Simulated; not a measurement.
# PH− (doublet): wave-function methods side by side at distance P1–H2 = 2.687 Å, 6-31++G**, part 2 of 2

Gaussian basis; 6-31++G**, core rule «outside noble gas», up to 5 orbitals frozen.

## Step 11: CASSCF and MRCISD+Q, 7 electrons in 5 orbitals

The input, in.yaml:

```yaml
crystal:
  periodic: [false, false, false]
  atoms:
    - {symbol: P, position_ang: [0.000000, 0.000000, 0.000000]}
    - {symbol: H, position_ang: [0.000000, 0.000000, 2.687000]}
basis:
  gaussian: {orbitals: "6-31++G**"}
total_charge: -1
magnetization: {spin_polarized: false, initial_magnetization: 1}
correlation: {method: fic_mrcisd_q, electrons: outside_noble_gas, active_space: {window: {electrons: 7, orbitals: 5}, shells: [{species: H, l: s, shell: 1}, {species: P, l: s, shell: 3}, {species: P, l: p, shell: 3}]}}
```

Launch:

```sh
$ dft run in.yaml --threads 1 --pin off --events-out ev --progress --plain --max-ram 2393MiB
```

Output, cut to the lines that bear on the results:

```text
Functional definition: HF
  name "HF"
  cite "Fock, Z. Phys. 61, 126 (1930) doi:10.1007/BF01340294"
  parent pbe
[...]
413 factors; integrals over basis functions are off by at most 1.5e-7 eV
[...]
mean field -9283.05770863 eV, -341.1460785095 hartree, gradient 2.7e-6 eV, S^2 0.750000; 9 other end points of the search recorded, 0 dependent functions left out
reference -9283.05770863 eV, -341.1460785095 hartree; 9, 8 occupied and 20, 21 virtual orbitals, 413 factors
state -9284.34214562 eV, -341.1932806983 hartree
contracted CI cycle   1: correlation 0.00000000 eV, 0.0000000000 hartree, residual 1.10e1 eV
contracted CI cycle   2: correlation -2.35783831 eV, -0.0866489596 hartree, residual 2.01e0 eV
contracted CI cycle   3: correlation -2.45363916 eV, -0.0901695759 hartree, residual 4.74e-1 eV
contracted CI cycle   4: correlation -2.46124981 eV, -0.0904492621 hartree, residual 1.91e-1 eV
contracted CI cycle   5: correlation -2.46223891 eV, -0.0904856111 hartree, residual 7.56e-2 eV
contracted CI cycle   6: correlation -2.46235808 eV, -0.0904899904 hartree, residual 2.45e-2 eV
contracted CI cycle   7: correlation -2.46237111 eV, -0.0904904692 hartree, residual 7.67e-3 eV
contracted CI cycle   8: correlation -2.46237269 eV, -0.0904905273 hartree, residual 2.64e-3 eV
contracted CI cycle   9: correlation -2.46237286 eV, -0.0904905336 hartree, residual 7.90e-4 eV
state -9284.34214562 eV, -341.1932806983 hartree; corrected -9286.96443152 eV, -341.2896479276 hartree
Total energy: -9286.96443152 eV, -341.2896479276 hartree
Checks for a lower state left out: starts, orbital_swaps
```

It took 0.66 s on 1 thread of Arm Neoverse V2, shared host.

From the report: 13 determinants; active occupations 2.00, 2.00, 1.70, 1.00, 0.31.

## Step 12: CASSCF and NEVPT2, 7 electrons in 5 orbitals

The input, in.yaml:

```yaml
crystal:
  periodic: [false, false, false]
  atoms:
    - {symbol: P, position_ang: [0.000000, 0.000000, 0.000000]}
    - {symbol: H, position_ang: [0.000000, 0.000000, 2.687000]}
basis:
  gaussian: {orbitals: "6-31++G**"}
total_charge: -1
magnetization: {spin_polarized: false, initial_magnetization: 1}
correlation: {method: sc_nevpt2, electrons: outside_noble_gas, active_space: {window: {electrons: 7, orbitals: 5}, shells: [{species: H, l: s, shell: 1}, {species: P, l: s, shell: 3}, {species: P, l: p, shell: 3}]}}
```

Same command.

Output, cut to the lines that bear on the results:

```text
Functional definition: HF
  name "HF"
  cite "Fock, Z. Phys. 61, 126 (1930) doi:10.1007/BF01340294"
  parent pbe
[...]
413 factors; integrals over basis functions are off by at most 1.5e-7 eV
[...]
mean field -9283.05770863 eV, -341.1460785095 hartree, gradient 2.7e-6 eV, S^2 0.750000; 9 other end points of the search recorded, 0 dependent functions left out
reference -9283.05770863 eV, -341.1460785095 hartree; 9, 8 occupied and 20, 21 virtual orbitals, 413 factors
state -9284.34214562 eV, -341.1932806983 hartree
state -9284.34214562 eV, -341.1932806983 hartree; corrected -9286.23452632 eV, -341.2628244066 hartree
Total energy: -9286.23452632 eV, -341.2628244066 hartree
Checks for a lower state left out: starts, orbital_swaps
```

Wall time 0.45 s (1 thread of Arm Neoverse V2, shared host).

From the report: 13 determinants; active occupations 2.00, 2.00, 1.70, 1.00, 0.31.

## Step 13: Full CI

The input, in.yaml:

```yaml
crystal:
  periodic: [false, false, false]
  atoms:
    - {symbol: P, position_ang: [0.000000, 0.000000, 0.000000]}
    - {symbol: H, position_ang: [0.000000, 0.000000, 2.687000]}
basis:
  gaussian: {orbitals: "6-31++G**"}
total_charge: -1
magnetization: {spin_polarized: false, initial_magnetization: 1}
correlation: {method: fci, electrons: outside_noble_gas}
```

The command is unchanged.

Output, cut to the lines that bear on the results:

```text
Functional definition: HF
  name "HF"
  cite "Fock, Z. Phys. 61, 126 (1930) doi:10.1007/BF01340294"
  parent pbe
[...]
413 factors; integrals over basis functions are off by at most 1.5e-7 eV
[...]
mean field -9283.05770863 eV, -341.1460785095 hartree, gradient 2.7e-6 eV, S^2 0.750000; 9 other end points of the search recorded, 0 dependent functions left out
[...]
determinant -9283.05770863 eV, -341.1460785095 hartree, with singles and doubles -9286.71344685 eV, -341.2804244112 hartree
determinant -9282.05043108 eV, -341.1090617424 hartree, with singles and doubles -9285.28341706 eV, -341.2278717858 hartree
determinant -9280.57659416 eV, -341.0548992345 hartree, with singles and doubles -9283.77113383 eV, -341.1722964021 hartree
unrestricted determinant -9284.02265117 eV, -341.1815394938 hartree, S^2 1.5928
5 core orbitals not correlated: weight in the atoms' cores, before any rotation towards them, 1.000 or more for the frozen orbitals, at most 0.000 for the correlated occupied ones
reference -9283.05770863 eV, -341.1460785095 hartree; 4, 3 occupied and 20, 21 virtual orbitals, 413 factors
state -9286.99138174 eV, -341.2906383301 hartree
Total energy: -9286.99138174 eV, -341.2906383301 hartree
```

It took 97 s on 1 thread of Arm Neoverse V2, shared host; peak memory 0.75 GiB.

From the report: 5,376,630 determinants, symmetry B2.

## Step 14: How many determinants matter

Natural occupations of the FCI state about the gap (report; correlated orbitals 1 to 10): 1.954, 1.929, 1.695, 0.989, 0.305, 0.042, 0.013, 0.013, 0.012, 0.009. The count of effectively unpaired electrons, Σ n²(2 − n)², is 1.57; a single determinant of this spin has 1.

## Step 15: Misses and costs

The yardstick is full CI for this spin, exact in this basis with these frozen cores. Rows without a time come out of other runs: HF, MP2 and CCSD of CCSD(T), CCSDT of CCSDT(Q), CASSCF and MRCISD of the multireference runs. The times of RCCSD(T), UCCSD(T) include forces.

Differences are taken before rounding.

| method | energy from the lowest RHF (kJ/mol) | from FCI (kJ/mol) | time |
| --- | --- | --- | --- |
| RHF | 0.0 | +379.5 |  |
| UHF | -93.1 | +286.4 |  |
| RMP2 | -258.9 | +120.7 |  |
| UMP2 | -289.5 | +90.0 |  |
| CISD | -326.9 | +52.6 | 0.78 s |
| RCCSD | -353.2 | +26.3 |  |
| UCCSD | -356.8 | +22.8 |  |
| RCCSD(T) | -373.8 | +5.7 | 1.9 s |
| UCCSD(T) | -369.8 | +9.8 | 3 s |
| BCCD(T) | -371.7 | +7.8 | 1.8 s |
| RCCSDT | -377.9 | +1.7 |  |
| UCCSDT | -378.1 | +1.4 |  |
| RCCSDT(Q) | -378.9 | +0.6 | 5.5 s |
| UCCSDT(Q) | -379.5 | 0.0 | 6.5 s |
| CASSCF pair | -120.6 | +258.9 |  |
| NEVPT2 pair | -323.3 | +56.2 | 0.6 s |
| MRCISD pair | -360.9 | +18.7 |  |
| MRCISD+Q pair | -377.0 | +2.6 | 0.81 s |
| CASSCF valence | -123.9 | +255.6 |  |
| NEVPT2 valence | -306.5 | +73.0 | 0.45 s |
| MRCISD valence | -361.5 | +18.0 |  |
| MRCISD+Q valence | -376.9 | +2.6 | 0.66 s |
| FCI | -379.5 | 0 | 97 s |

Among the levels timed on like hardware and quicker than the yardstick, those that no quicker one beats, quickest first: NEVPT2 valence (0.45 s, +73.0 kJ/mol); NEVPT2 pair (0.6 s, +56.2 kJ/mol); MRCISD+Q valence (0.66 s, +2.6 kJ/mol); MRCISD+Q pair (0.81 s, +2.6 kJ/mol); RCCSDT(Q) (5.5 s, +0.6 kJ/mol); UCCSDT(Q) (6.5 s, 0.0 kJ/mol).

## Step 16: Outcome

The summary covers parts 1 to 2.

| quantity | value |
| --- | --- |
| FCI below the RHF energy | -3.9337 eV |
| RMP2 from FCI | +120.7 kJ/mol |
| UMP2 from FCI | +90.0 kJ/mol |
| RCCSD from FCI | +26.3 kJ/mol |
| RCCSD(T) from FCI | +5.7 kJ/mol |
| UCCSD(T) from FCI | +9.8 kJ/mol |
| RCCSDT(Q) from FCI | +0.6 kJ/mol |
| UCCSDT(Q) from FCI | 0.0 kJ/mol |
| NEVPT2 pair from FCI | +56.2 kJ/mol |
| MRCISD+Q pair from FCI | +2.6 kJ/mol |
| NEVPT2 valence from FCI | +73.0 kJ/mol |
| levels within 1 kcal/mol (43 meV) | RCCSDT, UCCSDT, RCCSDT(Q), UCCSDT(Q), MRCISD+Q pair, MRCISD+Q valence |
| T1 diagnostic | 0.084 |
| effectively unpaired electrons | 1.57 |

RCCSD(T) misses by +5.7 kJ/mol, 1.5 % of the correlation energy. CCSD(T) misses by +5.7 kJ/mol on the restricted determinant and by +9.8 kJ/mol on the unrestricted one; the two need not hold the same state or core. The occupations show some static correlation. Of the multireference levels listed MRCISD+Q pair comes nearest in total energy (+2.6 kJ/mol), which doesn't show that its space is the better one. These misses are within one basis, not against nature; the frozen cores of restricted and unrestricted runs differ, which can shift their rows.

UCCSDT(Q) reaches 0.0 kJ/mol from the reference in 6.5 s, where FCI took 97 s; the quickest level in the cost chart, NEVPT2 valence, takes 0.45 s and misses by 73.0 kJ/mol.
